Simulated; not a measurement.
# H₃O+ (singlet): one geometry, many settings at a displaced geometry (v2)

Aim: run H₃O+ (singlet) at one geometry under a spread of methods and options, and see what each costs and gives.

The runs use an electronic-structure code, Gaussian basis; the settings change from run to run.

13 further runs of the same task are left out: 1 for a mislabelled method, 2 that didn't finish, 10 set aside as unsound or not needed.

**1. The geometry**

The geometry is a PBE0/def2-TZVP stationary point (not a proven minimum) with its atoms shifted at random (size 0.100 Å).

4 atoms, charge 1, spin multiplicity 1.

Atoms are counted from 1 here; the program's logs count them from 0.

Bond lengths: O1–H2 0.825 Å, O1–H3 1.007 Å, O1–H4 1.054 Å. Angles: H2–O1–H3 115.1°, H2–O1–H4 110.3°, H3–O1–H4 110.2°.

As a file:

```xyz
4

O     0.0138    0.0049   -0.0439
H     0.7898    0.0276    0.2350
H    -0.5581    0.7904    0.2195
H    -0.4514   -0.8962    0.2418
```

**2. BCCD on RHF/6-31G**

File in.yaml:

```yaml
crystal:
  periodic: [false, false, false]
  atoms:
    - {symbol: O, position_ang: [0.013841, 0.004929, -0.043864]}
    - {symbol: H, position_ang: [0.789841, 0.027576, 0.234958]}
    - {symbol: H, position_ang: [-0.558114, 0.790404, 0.219473]}
    - {symbol: H, position_ang: [-0.451435, -0.896221, 0.241835]}
basis:
  gaussian: {orbitals: 6-31G}
total_charge: 1
magnetization: {spin_polarized: false}
correlation: {method: bccd, electrons: outside_noble_gas}
accuracy: high
scf: {lower_state_search: light}
```

Command:

```
> dft run in.yaml --threads 1 --pin off --events-out ev --progress --plain --max-ram 2176MiB
```

The log of the run:

```text
Functional definition: HF
  name "HF"
  cite "Fock, Z. Phys. 61, 126 (1930) doi:10.1007/BF01340294"
  parent pbe
  exchange = exact_x
  correlation = 0
283 factors; integrals over basis functions are off by at most 4.6e-9 eV
mean field evaluation 1: about -2069.2853 eV, gradient 5.5e1 eV
mean field evaluation 2: about -2069.2867 eV, gradient 5.5e1 eV
mean field evaluation 4: about -2074.3897 eV, gradient 1.4e0 eV
mean field evaluation 8: about -2074.3982 eV, gradient 2.4e-3 eV
mean field evaluation 16: about -2072.8712 eV, gradient 3.1e1 eV
mean field -2074.39821437 eV, -76.2327283003 hartree, gradient 8.7e-9 eV, S^2 0.000000; 0 other end points of the search recorded, 0 dependent functions left out
1 core orbitals not correlated: weight in the atoms' cores, before any rotation towards them, 1.000 or more for the frozen orbitals, at most 0.000 for the correlated occupied ones
reference -2074.39821437 eV, -76.2327283003 hartree; 4, 4 occupied and 10, 10 virtual orbitals, 283 factors
second order -3.45332534 eV of doubles, -0.00000000 eV of singles
cycle   1  -3.55488504 eV  change   -1.0e-1 eV  update   3.5e-2
cycle   2  -3.64884235 eV  change   -9.4e-2 eV  update   1.2e-2
cycle   3  -3.67055777 eV  change   -2.2e-2 eV  update   4.1e-3
cycle   4  -3.67136088 eV  change   -8.0e-4 eV  update   8.1e-4
cycle   5  -3.67162130 eV  change   -2.6e-4 eV  update   2.2e-4
cycle   6  -3.67162773 eV  change   -6.4e-6 eV  update   6.5e-5
cycle   7  -3.67160476 eV  change    2.3e-5 eV  update   1.6e-5
cycle   8  -3.67160355 eV  change    1.2e-6 eV  update   4.3e-6
cycle   9  -3.67160342 eV  change    1.4e-7 eV  update   8.1e-7
cycle  10  -3.67160320 eV  change    2.2e-7 eV  update   1.5e-7
cycle  11  -3.67160329 eV  change   -8.7e-8 eV  update   3.9e-8
cycle  12  -3.67160330 eV  change   -1.0e-8 eV  update   1.6e-8
cycle  13  -3.67160328 eV  change    1.2e-8 eV  update   1.0e-8
cycle  14  -3.67160281 eV  change    4.8e-7 eV  update   6.7e-8
cycle  15  -3.67160277 eV  change    4.0e-8 eV  update   1.6e-8
cycle  16  -3.67160275 eV  change    1.9e-8 eV  update   4.0e-9
cycle  17  -3.67160275 eV  change   7.1e-10 eV  update  7.5e-10
Total energy: -2078.06981711 eV, -76.3676572126 hartree
```

It took 0.12 s on 1 thread of Intel Xeon 6975P-C, shared host.

From the report: correlation -3.6716 eV; largest double amplitude 0.04.

**3. MP2 on RHF/def2-SVP**

Edit in.yaml of step 2 so:

```diff
@@ -8,7 +8,5 @@
 basis:
-  gaussian: {orbitals: 6-31G}
+  gaussian: {orbitals: def2-SVP}
 total_charge: 1
 magnetization: {spin_polarized: false}
-correlation: {method: bccd, electrons: outside_noble_gas}
-accuracy: high
-scf: {lower_state_search: light}
+correlation: {method: mp2, electrons: outside_noble_gas}
```

Same command.

The log of the run:

```text
Functional definition: HF
  name "HF"
  cite "Fock, Z. Phys. 61, 126 (1930) doi:10.1007/BF01340294"
  parent pbe
  exchange = exact_x
  correlation = 0
283 factors; integrals over basis functions are off by at most 1.1e-3 eV
mean field evaluation 1: about -2068.5322 eV, gradient 5.7e1 eV
mean field evaluation 2: about -2068.5309 eV, gradient 5.7e1 eV
mean field evaluation 4: about -2073.8103 eV, gradient 1.7e0 eV
mean field evaluation 8: about -2073.8206 eV, gradient 2.7e-4 eV
mean field -2073.82055868 eV, -76.2114998455 hartree, gradient 9.7e-7 eV, S^2 0.000000; 0 other end points of the search recorded, 0 dependent functions left out
1 core orbitals not correlated: weight in the atoms' cores, before any rotation towards them, 1.000 or more for the frozen orbitals, at most 0.000 for the correlated occupied ones
reference -2073.82055868 eV, -76.2114998455 hartree; 4, 4 occupied and 24, 24 virtual orbitals, 283 factors
second order -5.46835726 eV of doubles, -0.00000000 eV of singles
Total energy: -2079.28891594 eV, -76.4124582682 hartree
```

It took 0.06 s on 1 thread of Intel Xeon 6975P-C, shared host.

**4. MRCISD+Q(6,4)/6-31G**

Edit in.yaml of step 3 so:

```diff
@@ -8,5 +8,5 @@
 basis:
-  gaussian: {orbitals: def2-SVP}
+  gaussian: {orbitals: 6-31G}
 total_charge: 1
-magnetization: {spin_polarized: false}
-correlation: {method: mp2, electrons: outside_noble_gas}
+hamiltonian: {pseudopotentials: {relativity: scalar}}
+correlation: {method: fic_mrcisd_q, electrons: outside_noble_gas, active_space: {window: {electrons: 6, orbitals: 4}}}
```

Same command.

The log of the run:

```text
Functional definition: HF
  name "HF"
  cite "Fock, Z. Phys. 61, 126 (1930) doi:10.1007/BF01340294"
  parent pbe
  exchange = exact_x
  correlation = 0
171 factors; integrals over basis functions are off by at most 5.5e-4 eV
mean field evaluation 1: about -2070.6063 eV, gradient 5.5e1 eV
mean field evaluation 2: about -2070.6077 eV, gradient 5.5e1 eV
mean field evaluation 4: about -2075.7157 eV, gradient 1.4e0 eV
mean field evaluation 8: about -2075.7243 eV, gradient 2.4e-3 eV
mean field -2075.72432904 eV, -76.2814621158 hartree, gradient 2.3e-6 eV, S^2 0.000000; 0 other end points of the search recorded, 0 dependent functions left out
reference -2075.72432904 eV, -76.2814621158 hartree; 5, 5 occupied and 10, 10 virtual orbitals, 171 factors
state -2076.33663882 eV, -76.3039640851 hartree
contracted CI cycle   1: correlation 0.00000000 eV, 0.0000000000 hartree, residual 1.73e1 eV
contracted CI cycle   2: correlation -2.82820941 eV, -0.1039347789 hartree, residual 3.42e0 eV
contracted CI cycle   3: correlation -2.96724162 eV, -0.1090441181 hartree, residual 8.58e-1 eV
contracted CI cycle   4: correlation -2.97638551 eV, -0.1093801499 hartree, residual 1.78e-1 eV
contracted CI cycle   5: correlation -2.97678442 eV, -0.1093948095 hartree, residual 3.74e-2 eV
contracted CI cycle   6: correlation -2.97680326 eV, -0.1093955019 hartree, residual 8.46e-3 eV
contracted CI cycle   7: correlation -2.97680425 eV, -0.1093955385 hartree, residual 2.27e-3 eV
contracted CI cycle   8: correlation -2.97680433 eV, -0.1093955412 hartree, residual 6.76e-4 eV
state -2076.33663882 eV, -76.3039640851 hartree; corrected -2079.41095481 eV, -76.4169431139 hartree
WARN: 1 active orbitals are nearly empty or full. The corrections depend on them more than the energy does, and are more stable in an active space without them
Total energy: -2079.41095481 eV, -76.4169431139 hartree
Relativity: scalar
```

It took 0.21 s on 1 thread of Intel Xeon 6975P-C, shared host.

From the report: 16 determinants; active occupations 2.00, 2.00, 1.98, 0.02. The report marks this result as in doubt.

**5. NEVPT2(4,3)/6-31++G****

File in.yaml:

```yaml
crystal:
  periodic: [false, false, false]
  atoms:
    - {symbol: O, position_ang: [0.013841, 0.004929, -0.043864]}
    - {symbol: H, position_ang: [0.789841, 0.027576, 0.234958]}
    - {symbol: H, position_ang: [-0.558114, 0.790404, 0.219473]}
    - {symbol: H, position_ang: [-0.451435, -0.896221, 0.241835]}
basis:
  gaussian: {orbitals: "6-31++G**", point_charges: [{charge: 1.00, position_ang: [3.775, -0.764, -0.634]}]}
total_charge: 1
correlation: {method: sc_nevpt2, electrons: all, active_space: {window: {electrons: 4, orbitals: 3}}}
accuracy: high
scf: {lower_state_search: light}
```

Same command.

The log of the run:

```text
Functional definition: HF
  name "HF"
  cite "Fock, Z. Phys. 61, 126 (1930) doi:10.1007/BF01340294"
  parent pbe
  exchange = exact_x
  correlation = 0
721 factors; integrals over basis functions are off by at most 3.6e-9 eV
mean field evaluation 1: about -2065.9469 eV, gradient 6.2e1 eV
mean field evaluation 2: about -2065.9497 eV, gradient 6.2e1 eV
mean field evaluation 4: about -2071.9883 eV, gradient 1.8e0 eV
mean field evaluation 8: about -2071.9995 eV, gradient 6.1e-2 eV
mean field -2071.99955571 eV, -76.1445792205 hartree, gradient 7.3e-8 eV, S^2 0.000000; 0 other end points of the search recorded, 0 dependent functions left out
reference -2071.99955571 eV, -76.1445792205 hartree; 5, 5 occupied and 32, 32 virtual orbitals, 721 factors
state -2072.57472143 eV, -76.1657161710 hartree
state -2072.57472143 eV, -76.1657161710 hartree; corrected -2077.29485038 eV, -76.3391777103 hartree
Total energy: -2077.29485038 eV, -76.3391777103 hartree
```

Wall time 0.39 s (1 thread of Intel Xeon 6975P-C, shared host).

From the report: 9 determinants; active occupations 2.00, 1.98, 0.02.

**6. MP2 on RHF/6-31G**

File in.yaml:

```yaml
crystal:
  periodic: [false, false, false]
  atoms:
    - {symbol: O, position_ang: [0.013841, 0.004929, -0.043864]}
    - {symbol: H, position_ang: [0.789841, 0.027576, 0.234958]}
    - {symbol: H, position_ang: [-0.558114, 0.790404, 0.219473]}
    - {symbol: H, position_ang: [-0.451435, -0.896221, 0.241835]}
basis:
  gaussian: {orbitals: 6-31G}
total_charge: 1
magnetization: {spin_polarized: false}
correlation: {method: mp2, electrons: valence}
output: {forces: true}
```

The command is unchanged.

The log of the run:

```text
Functional definition: HF
  name "HF"
  cite "Fock, Z. Phys. 61, 126 (1930) doi:10.1007/BF01340294"
  parent pbe
  exchange = exact_x
  correlation = 0
171 factors; integrals over basis functions are off by at most 5.5e-4 eV
mean field evaluation 1: about -2069.2853 eV, gradient 5.5e1 eV
mean field evaluation 2: about -2069.2867 eV, gradient 5.5e1 eV
mean field evaluation 4: about -2074.3897 eV, gradient 1.4e0 eV
mean field evaluation 8: about -2074.3982 eV, gradient 2.4e-3 eV
mean field -2074.39823017 eV, -76.2327288809 hartree, gradient 2.3e-6 eV, S^2 0.000000; 0 other end points of the search recorded, 0 dependent functions left out
1 core orbitals not correlated: weight in the atoms' cores, before any rotation towards them, 1.000 or more for the frozen orbitals, at most 0.000 for the correlated occupied ones
reference -2074.39823017 eV, -76.2327288809 hartree; 4, 4 occupied and 10, 10 virtual orbitals, 171 factors
second order -3.45320703 eV of doubles, -0.00000000 eV of singles
the calculation of the forces begins
Total energy: -2077.85143720 eV, -76.3596318988 hartree
Atom 0 at     0.013841     0.004929    -0.043864 Å, force   -14.343476    -2.140764    -1.904617 eV/Å
Atom 1 at     0.789841     0.027576     0.234958 Å, force    13.072734     0.729273     3.870922 eV/Å
Atom 2 at    -0.558114     0.790404     0.219473 Å, force     0.469677    -0.317908    -0.738690 eV/Å
Atom 3 at    -0.451435    -0.896221     0.241835 Å, force     0.801066     1.729399    -1.227616 eV/Å
Dipole moment:    -0.121458    -0.037834     0.420067 e Å
```

Run time: 0.06 s. Hardware: 1 thread of Intel Xeon 6975P-C, shared host.

[end of part 1 of 2]
